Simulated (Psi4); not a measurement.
# CH5N (methylamine) at PBE0/aug-cc-pVDZ

Aim: the vertical ionisation energy of CH5N (methylamine) at PBE0/aug-cc-pVDZ, from 2 runs. 

Program for the calculation: Psi4 1.11.

8 further runs of the same task are left out: 8 that didn't finish.

**Experimental background.**

From NIST CCCBDB, for the gas: dipole moment 1.31 D.

The runs below are set against these values where they give the same quantity.

### Step 1. The molecule

CH5N has 7 atoms, charge 0, and is taken as a singlet. SMILES: `CN`. The coordinates come from a PBE0-D4/def2-TZVP relaxation.

Bond lengths: C1–N2 1.453 Å, C1–H3 1.100 Å, C1–H4 1.092 Å, C1–H5 1.092 Å, N2–H6 1.012 Å, N2–H7 1.012 Å. Angles: C1–N2–H6 110.6°, C1–N2–H7 110.6°, N2–C1–H3 115.4°, N2–C1–H4 109.4°, N2–C1–H5 109.4°, H6–N2–H7 106.7°, H3–C1–H4 107.7°, H3–C1–H5 107.7°, H4–C1–H5 106.9°.

### Step 2. A single-point energy at PBE0/aug-cc-pVDZ

The input, calc.in:

```
memory 1600 mb

molecule m {
  0 1
  C     -0.473800    -0.138400    -0.281500
  N      0.801600     0.390900     0.170500
  H     -0.984400    -0.806400     0.427500
  H     -0.327200    -0.690700    -1.212500
  H     -1.150500     0.689300    -0.505500
  H      1.448000    -0.360600     0.373500
  H      0.686300     0.915800     1.027900
  symmetry c1
  no_reorient
  no_com
}

set {
  basis aug-cc-pVDZ
  reference rks
  puream true
  e_convergence 1e-09
  d_convergence 1e-08
  scf_type pk
  dft_radial_points 99
  dft_spherical_points 590
}

e_tot, wfn = energy("pbe0", return_wfn=True)
oeprop(wfn, "MULLIKEN_CHARGES", "LOWDIN_CHARGES", "QUADRUPOLE", title="PBE0")
print_variables()
```

Run with:

```bash
$ psi4 -i calc.in -o calc.out -n 1
```

calc.out:

```text
[...]
  Running in c1 symmetry.
[...]
  Nuclear repulsion =   42.140878598199343
[...]
  Multiplicity = 1
[...]
  Nalpha       = 9
  Nbeta        = 9
[...]
    Number of basis functions: 91
[...]
   @RKS iter   1:   -95.44065175748061   -2.28923e-01   8.79078e-03 ADIIS/DIIS
[...]
   @RKS iter  10:   -95.75339617991624   -3.69482e-12   5.80262e-09 DIIS
[...]
    Orbital Energies [Eh]
    ---------------------
    Doubly Occupied:
       1A    -14.376674     2A    -10.245205     3A     -0.904965
       4A     -0.679530     5A     -0.506205     6A     -0.455374
       7A     -0.416212     8A     -0.377207     9A     -0.251688
[...]
  @RKS Final Energy:   -95.75339617991624
   => Energetics <=
    Nuclear Repulsion Energy =             42.1408785981993432
    One-Electron Energy =                -211.7235282258055804
    Two-Electron Energy =                  84.5288212758382116
    DFT Exchange-Correlation Energy =     -10.6995678281482132
    Empirical Dispersion Energy =           0.0000000000000000
    VV10 Nonlocal Energy =                  0.0000000000000000
    Total Energy =                        -95.7533961799162370
[...]
 Multipole Moments:
 ------------------------------------------------------------------------------------
     Multipole            Electronic (a.u.)      Nuclear  (a.u.)        Total (a.u.)
 ------------------------------------------------------------------------------------
 L = 1.  Multiply by 2.5417464519 to convert [e a0] to [Debye]
 Dipole X            :         -4.7768931            4.6120656           -0.1648275
 Dipole Y            :         -3.4193509            3.1242842           -0.2950667
 Dipole Z            :          1.1104791           -0.7267887            0.3836904
 Magnitude           :                                                    0.5113226
 L = 2.  Multiply by 1.3450342976 to convert [e a0^2] to [Debye ang]
 Quadrupole XX       :        -49.4408889           38.6115017          -10.8293871
 Quadrupole XY       :        -11.8011072           10.4275232           -1.3735840
[...]
  Mulliken Charges: (a.u.)
   Center  Symbol    Alpha    Beta     Spin     Total
       1     C     2.57798  2.57798  0.00000  0.84405
       2     N     3.60601  3.60601  0.00000 -0.21203
       3     H     0.58028  0.58028  0.00000 -0.16057
       4     H     0.59960  0.59960  0.00000 -0.19921
       5     H     0.59964  0.59964  0.00000 -0.19928
       6     H     0.51827  0.51827  0.00000 -0.03654
       7     H     0.51821  0.51821  0.00000 -0.03642
   Total alpha =  9.00000, Total beta =  9.00000, Total charge =  0.00000
  Lowdin Charges: (a.u.)
[...]
```

Run time: 43 s. Hardware: 1 thread of Intel Xeon at 2.50GHz (Skylake/Cascade Lake), shared host; peak memory 0.9 GiB.

### Step 3. The doublet cation at the same level

The input, ch5n.dat:

```
memory 1600 MB

molecule {
  1 2
  C
  N 1 r2
  H 1 r3 2 a3
  H 1 r4 3 a4 2 d4
  H 1 r5 4 a5 3 d5
  H 2 r6 1 a6 5 d6
  H 2 r7 6 a7 1 d7

  r2 = 1.452965
  r3 = 1.099826
  a3 = 115.35561
  r4 = 1.092377
  a4 = 107.73623
  d4 = 122.46097
  r5 = 1.092331
  a5 = 106.94629
  d5 = -115.59514
  r6 = 1.011827
  a6 = 110.64771
  d6 = -179.34126
  r7 = 1.011904
  a7 = 106.74206
  d7 = 120.44871
  symmetry c1
  no_reorient
  no_com
}

set basis aug-cc-pVDZ
set reference uks
set puream true
set e_convergence 1e-09
set d_convergence 1e-08
set scf_type pk
set dft_radial_points 99
set dft_spherical_points 590
set maxiter 100

result, w = energy("pbe0", return_wfn=True)
oeprop(w, "WIBERG_LOWDIN_INDICES", "QUADRUPOLE", "LOWDIN_CHARGES")
print_variables()
```

Run with:

```bash
$ psi4 -i ch5n.dat -o ch5n.out -n 1
```

ch5n.out:

```text
[...]
  Running in c1 symmetry.
[...]
  Nuclear repulsion =   42.140878594563347
[...]
  Multiplicity = 2
[...]
  Nalpha       = 9
  Nbeta        = 8
[...]
    Number of basis functions: 91
[...]
   @UKS iter   1:   -95.28575139579570   -7.40224e-02   5.37303e-03 ADIIS/DIIS
[...]
   @UKS iter  12:   -95.40340323653366   -4.22062e-12   3.25565e-09 DIIS
[...]
   @S^2 Observed:                7.545528690E-01
[...]
    Orbital Energies [Eh]
    ---------------------
    Alpha Occupied:
       1A    -14.789990     2A    -10.523206     3A     -1.270430
       4A     -0.980713     5A     -0.846442     6A     -0.787127
       7A     -0.736289     8A     -0.652627     9A     -0.633986
    Alpha Virtual:
      10A     -0.199445    11A     -0.145142    12A     -0.143449
      13A     -0.120855    14A     -0.095888    15A     -0.088497
      16A     -0.076297    17A     -0.058371    18A     -0.051968
      19A     -0.043064    20A     -0.037445    21A     -0.035988
      22A     -0.012996    23A     -0.005191    24A      0.000462
      25A      0.009131    26A      0.025534    27A      0.053476
[...]
  @UKS Final Energy:   -95.40340323653366
   => Energetics <=
    Nuclear Repulsion Energy =             42.1408785945633468
    One-Electron Energy =                -205.9945429554635155
    Two-Electron Energy =                  78.8996688335817851
    DFT Exchange-Correlation Energy =     -10.4494077092152970
    Empirical Dispersion Energy =           0.0000000000000000
    VV10 Nonlocal Energy =                  0.0000000000000000
    Total Energy =                        -95.4034032365336628
[...]
 Multipole Moments:
 ------------------------------------------------------------------------------------
     Multipole            Electronic (a.u.)      Nuclear  (a.u.)        Total (a.u.)
 ------------------------------------------------------------------------------------
 L = 1.  Multiply by 2.5417464519 to convert [e a0] to [Debye]
 Dipole X            :          0.0001418           -0.0001713           -0.0000295
 Dipole Y            :         -0.1960540            0.6973995            0.5013454
 Dipole Z            :          1.4908434           -1.1706393            0.3202042
 Magnitude           :                                                    0.5948764
 L = 2.  Multiply by 1.3450342976 to convert [e a0^2] to [Debye ang]
 Quadrupole XX       :        -17.1379409           10.2127032           -6.9252378
 Quadrupole XY       :         -0.0002847            0.0003893            0.0001045
[...]
```

Run time: 72 s. Hardware: 1 thread of Intel Xeon at 2.50GHz (Skylake/Cascade Lake), shared host; peak memory 0.9 GiB.

### Step 4. Outcome

Level: PBE0/aug-cc-pVDZ.

| quantity | value |
| --- | --- |
| singlet CH5N: total energy | -95.75340 Eh |
| singlet CH5N: dipole moment | 1.30 D |
| singlet CH5N: HOMO energy | -6.85 eV |
| singlet CH5N: LUMO energy | -0.07 eV |
| singlet CH5N: HOMO–LUMO gap | 6.78 eV |
| doublet cation: total energy | -95.40340 Eh |
| doublet cation: HOMO energy (highest over α and β) | -17.25 eV |
| doublet cation: LUMO energy (lowest over α and β) | -12.15 eV |
| doublet cation: ⟨S²⟩ | 0.755 |
| vertical ionisation energy (to the doublet cation) | 9.524 eV |

The vertical ionisation energy comes to 9.52 eV (919 kJ/mol). −ε(HOMO) before ionisation, 6.85 eV, is 2.68 eV below this ionisation energy. At PBE0/aug-cc-pVDZ: The measured dipole moment is 1.31 D (NIST CCCBDB); the computed value is 0.01 D (0.8 %) too low.
